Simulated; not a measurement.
# AlBH₂ (triplet): inputs that go wrong at angle Al2–B1–H3 = 124.6°

2 inputs are run for AlBH₂ (triplet) as typed; the log has to tell whether the result can be used and what must change.

The runs use an electronic-structure code, Gaussian basis; the settings change from run to run.

11 further runs of the same task are left out: 6 that didn't finish, 5 set aside as unsound or not needed.

### 1 The geometry

The geometry derives from a PBE0/def2-TZVP stationary point (not a proven minimum). One angle is set to the value named; bond lengths are kept.

4 atoms, charge 0, spin multiplicity 3.

Atoms are counted from 1 here; the program's logs count them from 0.

Bond lengths: B1–Al2 1.909 Å, B1–H3 1.183 Å, Al2–H4 1.571 Å. Angles: Al2–B1–H3 124.6°, B1–Al2–H4 180.0°.

### 2 Try 1

in.yaml

```yaml
crystal:
  periodic: [false, false, false]
  atoms:
    - {symbol: B, position_ang: [-0.656274, 0.000000, 1.196974]}
    - {symbol: Al, position_ang: [0.231022, 0.000000, -0.493077]}
    - {symbol: H, position_ang: [-0.106325, 0.000000, 2.244472]}
    - {symbol: H, position_ang: [0.961186, 0.000000, -1.883834]}
basis:
  gaussian: {orbitals: 6-31G}
magnetization: {spin_polarized: false, initial_magnetization: 2}
correlation: {method: fic_mrcisd_q, electrons: outside_noble_gas, active_space: {window: {electrons: 4, orbitals: 4}, states: [{multiplicity: 3, irrep: Sigma, weights: [1]}]}}
```

Command:

```console
$ dft run in.yaml --threads 1 --pin off --events-out ev --progress --plain --max-ram 2393MiB
```

Standard output:

```text
Functional definition: HF
  name "HF"
  cite "Fock, Z. Phys. 61, 126 (1930) doi:10.1007/BF01340294"
  parent pbe
  exchange = exact_x
  correlation = 0
the irreps are read with x along [1.000, 0.000, 0.000], y along [0.000, -0.000, -1.000] and z along [0.000, 1.000, -0.000] of the geometry given
554 factors; integrals over basis functions are off by at most 1.7e-7 eV
mean field evaluation 1: about -7280.7050 eV, gradient 9.6e0 eV
mean field evaluation 2: about -7280.7071 eV, gradient 9.6e0 eV
mean field evaluation 4: about -7281.5387 eV, gradient 2.0e0 eV
mean field evaluation 8: about -7281.5914 eV, gradient 1.2e-1 eV
mean field evaluation 16: about -7281.3126 eV, gradient 2.2e0 eV
mean field -7281.59236479 eV, -267.5935837656 hartree, gradient 2.0e-6 eV, S^2 2.000000; 2 other end points of the search recorded, 0 dependent functions left out
reference -7281.59236479 eV, -267.5935837656 hartree; 11, 9 occupied and 15, 17 virtual orbitals, 554 factors
Error: the irrep Sigma is not accepted for these orbitals, which take A', A'', or 1 to 2
```

It took 0.27 s on 1 thread of Intel Xeon Platinum 8488C, shared host.

Diagnosis: The run stopped with an error. The symmetry label isn't in the molecule's group. Cure: name an irrep that the log lists.

### 3 Try 2

in.yaml

```yaml
crystal:
  periodic: [false, false, false]
  atoms:
    - {symbol: B, position_ang: [-0.656274, 0.000000, 1.196974]}
    - {symbol: Al, position_ang: [0.231022, 0.000000, -0.493077]}
    - {symbol: H, position_ang: [-0.106325, 0.000000, 2.244472]}
    - {symbol: H, position_ang: [0.961186, 0.000000, -1.883834]}
basis:
  gaussian: {orbitals: def2-TZVPP}
magnetization: {spin_polarized: false, initial_magnetization: 2}
correlation: {method: ccsdtq, electrons: all}
```

The command is unchanged.

Standard output:

```text
Functional definition: HF
  name "HF"
  cite "Fock, Z. Phys. 61, 126 (1930) doi:10.1007/BF01340294"
  parent pbe
  exchange = exact_x
  correlation = 0
1207 factors; integrals over basis functions are off by at most 2.2e-7 eV
mean field evaluation 1: about -7281.7929 eV, gradient 1.3e1 eV
mean field evaluation 2: about -7281.7944 eV, gradient 1.3e1 eV
mean field evaluation 4: about -7282.9616 eV, gradient 2.7e0 eV
mean field evaluation 8: about -7283.0168 eV, gradient 3.4e-1 eV
mean field evaluation 16: about -7283.0245 eV, gradient 1.4e-6 eV
mean field evaluation 32: about -7280.9232 eV, gradient 3.3e-2 eV
mean field evaluation 64: about -7279.7326 eV, gradient 1.3e0 eV
mean field -7283.02452552 eV, -267.6462147017 hartree, gradient 1.4e-6 eV, S^2 2.000000; 3 other end points of the search recorded, 0 dependent functions left out
mean field evaluation 96: about -7283.1673 eV, gradient 2.6e-1 eV
determinant -7283.02452552 eV, -267.6462147017 hartree, with singles and doubles -7292.61395445 eV, -267.9986197146 hartree
determinant -7280.92346326 eV, -267.5690020875 hartree, with singles and doubles -7290.25271644 eV, -267.9118458184 hartree
determinant -7279.90559038 eV, -267.5315959493 hartree, with singles and doubles -7289.52157228 eV, -267.8849767659 hartree
determinant -7279.75588089 eV, -267.5260942271 hartree, with singles and doubles -7289.25015993 eV, -267.8750025461 hartree
reference -7283.02452552 eV, -267.6462147017 hartree; 11, 9 occupied and 90, 92 virtual orbitals, 1207 factors
Error: with its amplitudes the run needs 1257.34 GiB of memory by its plan, which may be too low or too high, and 2.33 GiB are given
refused for memory
```

Run time: 12 s. Hardware: 1 thread of Intel Xeon Platinum 8488C, shared host; peak memory 0.32 GiB.

Diagnosis: The run was refused for memory. The method is too large for the memory allowed. Fix: freeze cores, shrink the basis or take a lower level.

### 4 Summary

```csv
try,level,ended,cause,time
1,"MRCISD+Q(4,4)/6-31G",stopped by an error,the symmetry label isn't in the molecule's group,0.27 s
2,CCSDTQ on ROHF/def2-TZVPP,out of memory,the method is too large for the memory allowed,12 s
```

1 stopped by an error, 1 out of memory.
